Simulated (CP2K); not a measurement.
# CH2F2 (difluoromethane): PBE0/TZV2P-MOLOPT-PBE0-GTH (core potential)

Aim: the energy change on altering one bond length of CH2F2 (difluoromethane) at PBE0/TZV2P-MOLOPT-PBE0-GTH (core potential), from 2 runs. 

Program for the calculation: CP2K 2026.2.

**What was measured.**

NIST CCCBDB quotes, for the gas: dipole moment 1.97 D.

The runs below are set against these values where they give the same quantity.

## 1. The system as given

CH2F2: 5 atoms, total charge 0, spin state singlet. SMILES: `FCF`. The coordinates come from a PBE0-D4/def2-TZVP relaxation.

Bond lengths: F1–C2 1.351 Å, C2–F3 1.351 Å, C2–H4 1.093 Å, C2–H5 1.094 Å. Angles: F1–C2–F3 108.6°, F1–C2–H4 108.8°, F1–C2–H5 108.8°, F3–C2–H4 108.8°, F3–C2–H5 108.8°, H4–C2–H5 113.0°.

## 2. The energy at PBE0/TZV2P-MOLOPT-PBE0-GTH (core potential)

qs.inp reads:

```
&global
  project_name qs
  run_type ENERGY
  print_level MEDIUM
&end global

&force_eval
  method QS
  &dft
    basis_set_file_name BASIS_MOLOPT_UZH
    basis_set_file_name BASIS_ADMM_UZH
    potential_file_name POTENTIAL_UZH
    charge 0
    multiplicity 1
    # Quickstep
    &qs
      method GPW
      eps_default 1.0E-10
    &end qs
    # plane-wave cutoff in Ry
    &mgrid
      cutoff 400
      rel_cutoff 50
      ngrids 4
    &end mgrid
    # cluster boundary conditions
    &poisson
      periodic NONE
      poisson_solver WAVELET
    &end poisson
    # SCF settings
    &scf
      scf_guess ATOMIC
      eps_scf 1.0E-06
      max_scf 50
      &ot ON
        minimizer CG
        preconditioner FULL_ALL
      &end ot
      &outer_scf
        eps_scf 1.0E-06
        max_scf 8
      &end outer_scf
    &end scf
    &xc
      &xc_functional
        &pbe
          scale_x 0.75
          scale_c 1.0
        &end pbe
      &end xc_functional
      &hf
        fraction 0.25
        &screening
          eps_schwarz 1.0E-09
          screen_on_initial_p F
        &end screening
        &interaction_potential
          potential_type COULOMB
        &end interaction_potential
        &memory
          max_memory 1050
        &end memory
      &end hf
    &end xc
    &auxiliary_density_matrix_method
      admm_type ADMMS
      exch_correction_func PBEX
    &end auxiliary_density_matrix_method
    # extra output
    &print
      &moments
        periodic F
        reference COM
        max_moment 1
      &end moments
      &mo_cubes
        nlumo 3
        nhomo -1
        write_cube F
      &end mo_cubes
      &hirshfeld OFF
      &end hirshfeld
    &end print
  &end dft
  # structure
  &subsys
    # vacuum box
    &cell
      abc [angstrom] 12.2 12.2 12.2
      periodic NONE
    &end cell
    &coord
      F      5.018100     6.325550     6.797250
      C      6.101500     6.117450     6.016650
      F      7.181900     5.955150     6.812150
      H      5.948700     5.201450     5.439450
      H      6.256700     6.998550     5.387850
    &end coord
    &kind F
      basis_set ORB TZV2P-MOLOPT-PBE0-GTH-q7
      basis_set AUX_FIT admm-tzp-q7
      potential GTH-PBE0-q7
    &end kind
    &kind C
      basis_set ORB TZV2P-MOLOPT-PBE0-GTH-q4
      basis_set AUX_FIT admm-tzp-q4
      potential GTH-PBE0-q4
    &end kind
    &kind H
      basis_set ORB TZV2P-MOLOPT-PBE0-GTH-q1
      basis_set AUX_FIT admm-tzp-q1
      potential GTH-PBE0-q1
    &end kind
  &end subsys
&end force_eval
```

Started as:

```
OMP_NUM_THREADS=1 cp2k.psmp -i qs.inp > qs.out 2>&1
```

Output:

```text
CP2K| version string:                                       CP2K version 2026.2
[...]
 GLOBAL| Method name                                                        CP2K
[...]
 GLOBAL| Run type                                                         ENERGY
[...]
 DFT| Spin restricted Kohn-Sham (RKS) calculation                            RKS
 DFT| Multiplicity                                                             1
[...]
 DFT| Charge                                                                   0
[...]
 FUNCTIONAL| PBE:
 QS| Method:                                                                 GPW
[...]
 QS| Density cutoff [a.u.]:                                                200.0
[...]
 QS| Relative density cutoff [a.u.]:                                        25.0
[...]
                             - Atoms:                                          5
[...]
                             - Spherical basis functions:                    115
[...]
 Number of electrons:                                                         20
[...]
     1 OT CG       0.15E+00    5.0     0.15821951       -52.5799109348 -5.26E+01
[...]
    24 OT CG       0.13E+00    3.6     0.00000065       -55.2709797300 -9.76E-11
  *** SCF run converged in    24 steps ***
[...]
  Overlap energy of the core charge distribution:               0.00000064819824
  Self energy of the core charge distribution:               -147.27267501415301
  Core Hamiltonian energy:                                     41.50782828123508
  Hartree energy:                                              62.22693558079442
  Exchange-correlation energy:                                 -9.00296254667721
  Hartree-Fock Exchange energy:                                -2.73010667935791
  Total energy:                                               -55.27097972996039
[...]
                     Mulliken Population Analysis
 #  Atom  Element  Kind  Atomic population                           Net charge
       1     F        1          7.244891                             -0.244891
       2     C        2          3.636635                              0.363365
       3     F        1          7.244951                             -0.244951
       4     H        3          0.936745                              0.063255
       5     H        3          0.936778                              0.063222
 # Total charge                             20.000000                 -0.000000
[...]
  Dipole moment [Debye]
    X=  0.3195768E-02 Y= -0.5536942E-01 Z= -0.1906353E+01  Total=      1.9071591
[...]
 WARNING : did not converge in ot_eigensolver
 number of iterations          299  exceeded maximum
 current gradient / target gradient   6.0908496919841843E-004  /    1.0000000000000001E-005
[...]
 HOMO - LUMO gap [eV] :   12.095495
 ENERGY| Total FORCE_EVAL ( QS ) energy [hartree]            -55.270979729960395
[...]
```

Run time: 2.4 min. Hardware: 1 thread of Arm Neoverse V2, shared host; peak memory 1.5 GiB.

## 3. The distorted shape

run.inp reads:

```
&GLOBAL
  PROJECT run
  RUN_TYPE ENERGY
  PRINT_LEVEL MEDIUM
&END

&FORCE_EVAL
  METHOD Quickstep
  &DFT
    BASIS_SET_FILE_NAME BASIS_MOLOPT_UZH
    BASIS_SET_FILE_NAME BASIS_ADMM_UZH
    POTENTIAL_FILE_NAME POTENTIAL_UZH
    &QS
      METHOD GPW
      EPS_DEFAULT 1.0E-10
    &END
    &MGRID
      CUTOFF 400
      REL_CUTOFF 50
      NGRIDS 4
    &END
    &POISSON
      PERIODIC NONE
      POISSON_SOLVER WAVELET
    &END
    &SCF
      SCF_GUESS ATOMIC
      EPS_SCF 1.0E-06
      MAX_SCF 30
      &OT
        MINIMIZER DIIS
        PRECONDITIONER FULL_ALL
      &END
      &OUTER_SCF
        EPS_SCF 1.0E-06
        MAX_SCF 8
      &END
    &END
    &XC
      &XC_FUNCTIONAL
        &PBE
          SCALE_X 0.75
          SCALE_C 1.0
        &END
      &END
      &HF
        FRACTION 0.25
        &SCREENING
          EPS_SCHWARZ 1.0E-09
        &END
        &MEMORY
          MAX_MEMORY 1050
        &END
      &END
    &END
    &AUXILIARY_DENSITY_MATRIX_METHOD
      ADMM_TYPE ADMMS
      EXCH_CORRECTION_FUNC PBEX
    &END
    &PRINT
      &MOMENTS
        PERIODIC F
        REFERENCE COM
        MAX_MOMENT 1
      &END
      &MO_CUBES
        NLUMO 1
        NHOMO -1
        WRITE_CUBE F
      &END
      &HIRSHFELD OFF
      &END
    &END
  &END
  &SUBSYS
    &CELL
      ABC 12.9 12.9 12.9
      PERIODIC NONE
    &END
    &COORD
      F     -1.259544    -0.866143     1.452876
      C     -0.176144    -1.074243     0.672276
      F      0.904256    -1.236543     1.467776
      H     -0.328944    -1.990243     0.095076
      H      0.165300     0.864200    -0.711100
    &END
    &TOPOLOGY
      &CENTER_COORDINATES
      &END
    &END
    &KIND F
      BASIS_SET ORB TZV2P-MOLOPT-PBE0-GTH-q7
      BASIS_SET AUX_FIT admm-tzp-q7
      POTENTIAL GTH-PBE0-q7
    &END
    &KIND C
      BASIS_SET ORB TZV2P-MOLOPT-PBE0-GTH-q4
      BASIS_SET AUX_FIT admm-tzp-q4
      POTENTIAL GTH-PBE0-q4
    &END
    &KIND H
      BASIS_SET ORB TZV2P-MOLOPT-PBE0-GTH-q1
      BASIS_SET AUX_FIT admm-tzp-q1
      POTENTIAL GTH-PBE0-q1
    &END
  &END
&END
```

Started as:

```
OMP_NUM_THREADS=1 cp2k.psmp -i run.inp > run.out 2>&1
```

Output:

```text
CP2K| version string:                                       CP2K version 2026.2
[...]
 GLOBAL| Method name                                                        CP2K
[...]
 GLOBAL| Run type                                                         ENERGY
[...]
 DFT| Spin restricted Kohn-Sham (RKS) calculation                            RKS
 DFT| Multiplicity                                                             1
[...]
 DFT| Charge                                                                   0
[...]
 FUNCTIONAL| PBE:
 QS| Method:                                                                 GPW
[...]
 QS| Density cutoff [a.u.]:                                                200.0
[...]
 QS| Relative density cutoff [a.u.]:                                        25.0
[...]
                             - Atoms:                                          5
[...]
                             - Spherical basis functions:                    115
[...]
 Number of electrons:                                                         20
[...]
     1 OT DIIS     0.15E+00    5.6     0.16341246       -52.9604773009 -5.30E+01
[...]
    28 OT DIIS     0.15E+00    4.4     0.00000088       -55.0927368310 -1.08E-10
  *** SCF run converged in    28 steps ***
[...]
  Overlap energy of the core charge distribution:               0.00000032650342
  Self energy of the core charge distribution:               -147.27267501415301
  Core Hamiltonian energy:                                     40.97877337693026
  Hartree energy:                                              62.67890078120008
  Exchange-correlation energy:                                 -8.82546181687766
  Hartree-Fock Exchange energy:                                -2.65227448459851
  Total energy:                                               -55.09273683099541
[...]
                     Mulliken Population Analysis
 #  Atom  Element  Kind  Atomic population                           Net charge
       1     F        1          7.171791                             -0.171791
       2     C        2          3.761394                              0.238606
       3     F        1          7.171844                             -0.171844
       4     H        3          0.886795                              0.113205
       5     H        3          1.008176                             -0.008176
 # Total charge                             20.000000                  0.000000
[...]
  Dipole moment [Debye]
    X= -0.2091310E+00 Y= -0.1252027E+01 Z= -0.7251295E+00  Total=      1.4618889
[...]
 WARNING : did not converge in ot_eigensolver
 number of iterations          299  exceeded maximum
 current gradient / target gradient   3.8759095121292461E-005  /    1.0000000000000001E-005
[...]
 HOMO - LUMO gap [eV] :    4.052956
 ENERGY| Total FORCE_EVAL ( QS ) energy [hartree]            -55.092736830995413
[...]
```

It took 2.1 min on 1 thread of Arm Neoverse V2, shared host; peak memory 1.7 GiB.

## 4. Results

Level: PBE0/TZV2P-MOLOPT-PBE0-GTH (core potential).

| quantity | value |
| --- | --- |
| first shape: total energy | -55.27098 Eh |
| first shape: dipole moment | 1.91 D |
| first shape: HOMO energy | -9.90 eV |
| first shape: LUMO energy | 2.19 eV |
| first shape: HOMO–LUMO gap | 12.10 eV |
| distorted shape: total energy | -55.09274 Eh |
| distorted shape: dipole moment | 1.46 D |
| distorted shape: HOMO energy | -7.55 eV |
| distorted shape: LUMO energy | -3.49 eV |
| distorted shape: HOMO–LUMO gap | 4.05 eV |
| energy change with the C2–H5 bond stretched from 1.094 to 2.406 Å | 4.850 eV |

With the C2–H5 bond stretched from 1.094 to 2.406 Å the energy rises by 4.85 eV (468 kJ/mol). A restricted reference can't describe the breaking bond well at this length. Experiment gives 1.97 D for the dipole moment (NIST CCCBDB), so the computed value is 0.06 D (3 %) too low.
